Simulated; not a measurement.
**The cluster Ga₂P₂− (doublet): trial inputs and their diagnosis**

Aim: try 1 input for the cluster Ga₂P₂− (doublet) as typed, read how each ends, and find what has to change.

Method: the settings change from run to run; program: unnamed code, Gaussian basis.

2 further runs of the same task are left out: 2 set aside as unsound or not needed. Runs told in other sessions of the task aren't counted.

### 1 The relaxed structure

The geometry comes from an earlier relaxation with r2SCAN-D4/def2-SVPD; it is a stationary point.

4 atoms, charge -1, spin multiplicity 2.

Atoms are counted from 1 here; the program's logs count them from 0.

Bond lengths: Ga1–P3 2.316 Å, Ga1–P4 2.317 Å, Ga2–P3 2.316 Å, Ga2–P4 2.316 Å. Angles: P3–Ga1–P4 106.8°, P3–Ga2–P4 106.8°, Ga1–P3–Ga2 73.2°, Ga1–P4–Ga2 73.2°.

Coordinates:

```xyz
4
charge -1, multiplicity 2
Ga   -0.0016    1.3815    0.0117
Ga    0.0016   -1.3815   -0.0113
P    -1.8594   -0.0021    0.0039
P     1.8594    0.0021   -0.0042
```

### 2 Attempt 1

The input, in.yaml:

```yaml
crystal:
  periodic: [false, false, false]
  atoms:
    - {symbol: Ga, position_ang: [-0.001622, 1.381519, 0.011665]}
    - {symbol: Ga, position_ang: [0.001641, -1.381470, -0.011335]}
    - {symbol: P, position_ang: [-1.859366, -0.002138, 0.003893]}
    - {symbol: P, position_ang: [1.859357, 0.002079, -0.004212]}
basis:
  gaussian: {orbitals: cc-pVDZ}
total_charge: -1
magnetization: {spin_polarized: true, initial_magnetization: 7}
hamiltonian: {xc: {name: B3LYP}, dispersion: d3bj}
scf: {lower_state_search: off}
```

On the command line:

```
$ dft run in.yaml --threads 4 --pin off --events-out ev --progress --plain --max-ram 4787MiB
```

Log:

```text
Functional definition: B3LYP
  name "B3LYP"
  cite "Stephens, Devlin, Chabalowski & Frisch, J. Phys. Chem. 98, 11623 (1994) doi:10.1021/j100096a001"
  cite "Becke, Phys. Rev. A 38, 3098 (1988) doi:10.1103/PhysRevA.38.3098"
  cite "Lee, Yang & Parr, Phys. Rev. B 37, 785 (1988) doi:10.1103/PhysRevB.37.785"
  cite "Vosko, Wilk & Nusair, Can. J. Phys. 58, 1200 (1980) doi:10.1139/p80-159"
  parameter a0 = 0.2
  parameter ax = 0.72
  parameter ac = 0.81
  exchange = (1 - a0 - ax)*slater_x + ax*b88_x + a0*exact_x
  correlation = (1 - ac)*vwn_rpa_c + ac*lyp_c
these checks for a lower state are left out or cut short: stability, starts, cluster_reference, orbital_swaps, neighbouring_geometries, increment
1032 factors; integrals over basis functions are off by at most 5.2e-4 eV
mean field evaluation 1: about -123329.2246 eV, gradient 9.0e0 eV
mean field evaluation 2: about -123329.4939 eV, gradient 7.3e0 eV
mean field evaluation 4: about -123329.8686 eV, gradient 5.5e-1 eV
mean field evaluation 8: about -123329.9249 eV, gradient 6.4e-3 eV
mean field evaluation 16: about -123329.9249 eV, gradient 4.3e-6 eV
mean field -123329.92494096 eV, -4532.2911455548 hartree, gradient 4.8e-6 eV, S^2 15.760694; 0 other end points of the search recorded, 0 dependent functions left out
reference -123329.92516284 eV, -4532.2911537085 hartree; 50, 43 occupied and 40, 47 virtual orbitals, 1032 factors
Total energy: -123330.28169335 eV, -4532.3042559632 hartree
Checks for a lower state left out: stability, starts, cluster_reference, orbital_swaps, neighbouring_geometries, increment
```

Run time: 1.4 s. Hardware: 4 threads of Arm Neoverse V2, shared host.

Diagnosis: The run converged, but a converged run isn't a right one. The spin is set far too high for this molecule. It asks for 7 unpaired electrons; the ground state has 1. Its energy belongs to an excited spin state, not the ground state. To mend it, set initial_magnetization back to that of the ground state.

### 3 How the tries ended

```csv
attempt,level,ended,cause,time
1,B3LYP/cc-pVDZ,converged,the spin is set far too high for this molecule,1.4 s
```

1 converged. The dangerous case is the input that converges on a wrong geometry, charge, spin, basis or grid: often only a look at the input shows it.
